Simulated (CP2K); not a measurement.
**B3LYP/6-31G(d) (spherical functions) run of PH3 (phosphine)**

Aim: the vertical singlet–triplet gap of PH3 (phosphine) at B3LYP/6-31G* (spherical functions), from 2 runs. 

The results are computed with CP2K 2026.2.

5 further runs of the same task are left out: 3 that didn't finish, 2 set aside as unsound or not needed.

**Experimental background.**

From NIST CCCBDB, for the gas: dipole moment 0.58 D.

The runs below are set against these values where they give the same quantity.

**1. The structure to begin with**

The species is PH3 (4 atoms), meant as a singlet with charge 0. As SMILES, `P`. Geometry: relaxed at PBE0-D4/def2-TZVP.

Bond lengths: P1–H2 1.420 Å, P1–H3 1.420 Å, P1–H4 1.420 Å. Angles: H2–P1–H3 93.1°, H2–P1–H4 93.1°, H3–P1–H4 93.1°.

**2. A single-point energy at B3LYP/6-31G(d) (spherical functions)**

Input file run.inp:

```
&FORCE_EVAL
  METHOD QS
  &DFT
    BASIS_SET_FILE_NAME ./6_31gs.basis
    POTENTIAL_FILE_NAME POTENTIAL
    &QS
      METHOD GAPW
      EPS_DEFAULT 1.0E-10
    &END QS
    &MGRID
      CUTOFF 280
      REL_CUTOFF 50
      NGRIDS 4
    &END MGRID
    &POISSON
      PERIODIC NONE
      POISSON_SOLVER MULTIPOLE
    &END POISSON
    &SCF
      SCF_GUESS ATOMIC
      EPS_SCF 1.0E-07
      MAX_SCF 80
      ADDED_MOS 3
      &DIAGONALIZATION
        ALGORITHM STANDARD
      &END DIAGONALIZATION
      &MIXING
        METHOD DIRECT_P_MIXING
        ALPHA 0.4
      &END MIXING
    &END SCF
    &XC
      &XC_FUNCTIONAL
        &HYB_GGA_XC_B3LYP
        &END HYB_GGA_XC_B3LYP
      &END XC_FUNCTIONAL
      &HF
        FRACTION 0.2
        &SCREENING
          EPS_SCHWARZ 1.0E-10
        &END SCREENING
        &MEMORY
          MAX_MEMORY 1050
        &END MEMORY
      &END HF
    &END XC
    &PRINT
      &MOMENTS
        PERIODIC F
        REFERENCE COM
        MAX_MOMENT 1
      &END MOMENTS
      &MO ON
        ENERGIES T
        OCCUPATION_NUMBERS T
        NDIGITS 6
        &EACH
          QS_SCF 0
        &END EACH
        ADD_LAST NUMERIC
      &END MO
      &LOWDIN ON
      &END LOWDIN
      &HIRSHFELD OFF
      &END HIRSHFELD
    &END PRINT
  &END DFT
  &SUBSYS
    &CELL
      ABC 8.6 8.7 8.7
      PERIODIC NONE
    &END CELL
    &COORD
      UNIT bohr
      P      0.6538452    -0.6169956    -0.6289009
      H      1.1922282    -0.0642507     1.9407487
      H     -1.9001196    -1.2528884    -0.1080923
      H      0.0542351     1.9341347    -1.2035666
    &END COORD
    &TOPOLOGY
      &CENTER_COORDINATES
      &END CENTER_COORDINATES
    &END TOPOLOGY
    &KIND P
      BASIS_SET 6-31Gs
      POTENTIAL ALL
      LEBEDEV_GRID 194
      RADIAL_GRID 100
    &END KIND
    &KIND H
      BASIS_SET 6-31Gs
      POTENTIAL ALL
      LEBEDEV_GRID 194
      RADIAL_GRID 100
    &END KIND
  &END SUBSYS
&END FORCE_EVAL

&GLOBAL
  PROJECT run
  RUN_TYPE ENERGY
  PRINT_LEVEL MEDIUM
&END GLOBAL
```

The run is started by

```console
$ OMP_NUM_THREADS=1 cp2k.psmp -i run.inp > run.out 2>&1
```

Log:

```text
CP2K| version string:                                       CP2K version 2026.2
 CP2K| Input file name                                                   run.inp

 GLOBAL| Basis set file name                                      ./6_31gs.basis
 GLOBAL| Potential file name                                           POTENTIAL
 GLOBAL| Coordinate file name                                      __STD_INPUT__
 GLOBAL| Method name                                                        CP2K
 GLOBAL| Project name                                                        run
 GLOBAL| Run type                                                         ENERGY
 GLOBAL| FFT library                                                       FFTW3
 GLOBAL| Diagonalization library                                       ScaLAPACK
 GLOBAL| Global print level                                               MEDIUM
 GLOBAL| Total number of message passing processes                             1
 GLOBAL| Number of threads for this process                                    1
 GLOBAL| CPU model name                          AMD EPYC 9R45 96-Core Processor

 CELL| Volume [angstrom^3]:                                           650.934000
 CELL| Vector a [angstrom]:       8.600     0.000     0.000   |a| =     8.600000
 CELL| Vector b [angstrom]:       0.000     8.700     0.000   |b| =     8.700000
 CELL| Vector c [angstrom]:       0.000     0.000     8.700   |c| =     8.700000
 CELL| Angle (b,c), alpha [degree]:                                    90.000000
 CELL| Angle (a,c), beta  [degree]:                                    90.000000
 CELL| Angle (a,b), gamma [degree]:                                    90.000000
 CELL| Numerically orthorhombic:                                             YES
 CELL| Periodicity                                                          NONE

 GENERATE|  Preliminary Number of Bonds generated:                             0
 GENERATE|  Achieved consistency in connectivity generation.

 PW_GRID| Information for grid number                                          1
 PW_GRID| Cutoff [a.u.]                                                     42.1
 PW_GRID| spherical cutoff:                                                   NO
 PW_GRID|   Bounds   1              0      49                Points:          50
 PW_GRID|   Bounds   2              0      49                Points:          50
 PW_GRID|   Bounds   3              0      49                Points:          50
 PW_GRID| Volume element (a.u.^3)  0.3514E-01     Volume (a.u.^3)      4392.7204
 PW_GRID| Grid span                                                    HALFSPACE

 DFT| Spin restricted Kohn-Sham (RKS) calculation                            RKS
 DFT| Multiplicity                                                             1
 DFT| Number of spin states                                                    1
 DFT| Charge                                                                   0
 DFT| Self-interaction correction (SIC)                                       NO
 DFT| Cutoffs: density                                              1.000000E-10
 DFT|          gradient                                             1.000000E-10
 DFT|          tau                                                  1.000000E-10
 DFT|          cutoff_smoothing_range                               0.000000E+00
 DFT| XC density smoothing                                                  NONE
 DFT| XC derivatives                                                          PW

 FUNCTIONAL| HYB_GGA_XC_B3LYP:
 FUNCTIONAL| {scale=1.000, spin-unpolarized}

[... 181 lines left out ...]
  Step     Update method      Time    Convergence         Total energy    Change
[... 1 line left out ...]
  Decoupling Energy:                                               0.0001527838
[... 2 lines left out ...]
  Decoupling Energy:                                               0.0000657352
[... 1 line left out ...]
  Decoupling Energy:                                               0.0000365370
[... 1 line left out ...]
  Decoupling Energy:                                               0.0000235309
[... 1 line left out ...]
  Decoupling Energy:                                               0.0000169727
[... 1 line left out ...]
  Decoupling Energy:                                               0.0000088703
[... 1 line left out ...]
  Decoupling Energy:                                               0.0000089059
[... 1 line left out ...]
  Decoupling Energy:                                               0.0000088785
[... 1 line left out ...]
  Decoupling Energy:                                               0.0000088917
[... 1 line left out ...]
  Decoupling Energy:                                               0.0000088908
[... 1 line left out ...]
  Decoupling Energy:                                               0.0000088902
[... 2 lines left out ...]
  *** SCF run converged in    11 steps ***

  Electronic density on regular grids:        -12.5810321774        5.4189678226
  Core density on regular grids:               18.0000000000        0.0000000000
  Hard and soft densities (Lebedev):          -22.6632385106      -17.2442706619
  Total Rho_soft + Rho1_hard - Rho1_soft      -18.0000000261
  Total charge density (r-space):              -0.0000000261
  Total Rho_soft + Rho0_soft (g-space):        -0.0000024412

  Overlap energy of the core charge distribution:               0.00000025770796
  Self energy of the core charge distribution:               -151.83916175828861
  Core Hamiltonian energy:                                   -192.22997261977750
  Hartree energy:                                              41.83321998128537
  Exchange-correlation energy:                                 -6.11513151892855
  Hartree-Fock Exchange energy:                                -4.73160515949562

  GAPW| Exc from hard and soft atomic rho1:                   -13.50875121517876
  GAPW| local Eh = 1 center integrals:                        -16.54648914420488

  Total energy:                                              -343.13789117688066

 MO| EIGENVALUES AND OCCUPATION NUMBERS
 MO|
 MO|  Index      Eigenvalue [a.u.]        Eigenvalue [eV]             Occupation
 MO|      1             -77.058769           -2096.875740               2.000000
 MO|      2              -6.549013            -178.207713               2.000000
 MO|      3              -4.709963            -128.164619               2.000000
[... 8 lines of this table left out ...]
 MO|     12               0.119830               3.260750               0.000000
 MO| Sum:                                                              18.000000
 MO| E(Fermi):           -0.275441 a.u.         -7.495139 eV
 MO| Band gap:            0.308832 a.u.          8.403749 eV

 !-----------------------------------------------------------------------------!
                     Mulliken Population Analysis

 #  Atom  Element  Kind  Atomic population                           Net charge
       1     P        1         15.097871                             -0.097871
       2     H        2          0.967437                              0.032563
       3     H        2          0.967266                              0.032734
       4     H        2          0.967426                              0.032574
 # Total charge                             18.000000                  0.000000

 !-----------------------------------------------------------------------------!

 LOWDIN POPULATION ANALYSIS

 #  Atom  Element  Kind  Atomic population                           Net charge
       1     P        1         15.096122                             -0.096122
       2     H        2          0.967994                              0.032006
       3     H        2          0.967899                              0.032101
       4     H        2          0.967986                              0.032014
 # Total charge                             18.000000                 -0.000000

 ELECTRIC/MAGNETIC MOMENTS
  Reference Point [Bohr]              9.05607962      7.33585920      7.29740344
  Charges
    Electronic=    -18.00000000    Core=    18.00000000    Total=     0.00000000
  Dipoles are based on the traditional operator.
  Dipole moment [Debye]
    X= -0.5872752E+00 Y=  0.5531776E+00 Z=  0.5638557E+00  Total=      0.9842921

 ENERGY| Total FORCE_EVAL ( QS ) energy [hartree]           -343.137891176880657

 MEMORY| Estimated peak process memory [MiB]                                 485

 -------------------------------------------------------------------------------
 ----                             MULTIGRID INFO                            ----
 -------------------------------------------------------------------------------
 count for grid        1:           3615          cutoff [a.u.]          140.00
 count for grid        2:            379          cutoff [a.u.]           46.67
 count for grid        3:            111          cutoff [a.u.]           15.56
 count for grid        4:             29          cutoff [a.u.]            5.19
 total gridlevel count  :           4134

 -------------------------------------------------------------------------------
 -                                                                             -
 -                                T I M I N G                                  -
 -                                                                             -
 -------------------------------------------------------------------------------
 SUBROUTINE                       CALLS  ASD         SELF TIME        TOTAL TIME
                                MAXIMUM       AVERAGE  MAXIMUM  AVERAGE  MAXIMUM
 CP2K                                 1  1.0    0.006    0.006    5.922    5.922
 qs_energies                          1  2.0    0.000    0.000    5.799    5.799
 scf_env_do_scf                       1  3.0    0.000    0.000    5.733    5.733
 scf_env_do_scf_inner_loop           11  4.0    0.001    0.001    5.733    5.733
 qs_ks_update_qs_env                 11  5.0    0.000    0.000    5.437    5.437
 rebuild_ks_matrix                   11  6.0    0.000    0.000    5.437    5.437
 qs_ks_build_kohn_sham_matrix        11  7.0    0.001    0.001    5.437    5.437
 qs_vxc_create                       11  8.0    0.000    0.000    3.362    3.362
 xc_vxc_pw_create                    11  9.0    0.022    0.022    3.361    3.361
 xc_functional_eval                  99 10.1    0.000    0.000    3.043    3.043
 libxc_lda_eval                      99 11.1    3.043    3.043    3.043    3.043
 xc_rho_set_and_dset_create          11 10.0    0.023    0.023    2.863    2.863
 fft_wrap_pw1pw2                    203 10.3    0.001    0.001    1.324    1.324
 fft_wrap_pw1pw2_140                134 11.7    0.024    0.024    1.268    1.268
 calculate_vxc_atom                  11  8.0    0.050    0.050    1.105    1.105
 -------------------------------------------------------------------------------

 -------------------------------------------------------------------------------
```

Wall time 6.9 s (1 thread of AMD EPYC 9R45 (Zen 5), shared host); peak memory 0.47 GiB.

(Part 1 of 2 ends here.)
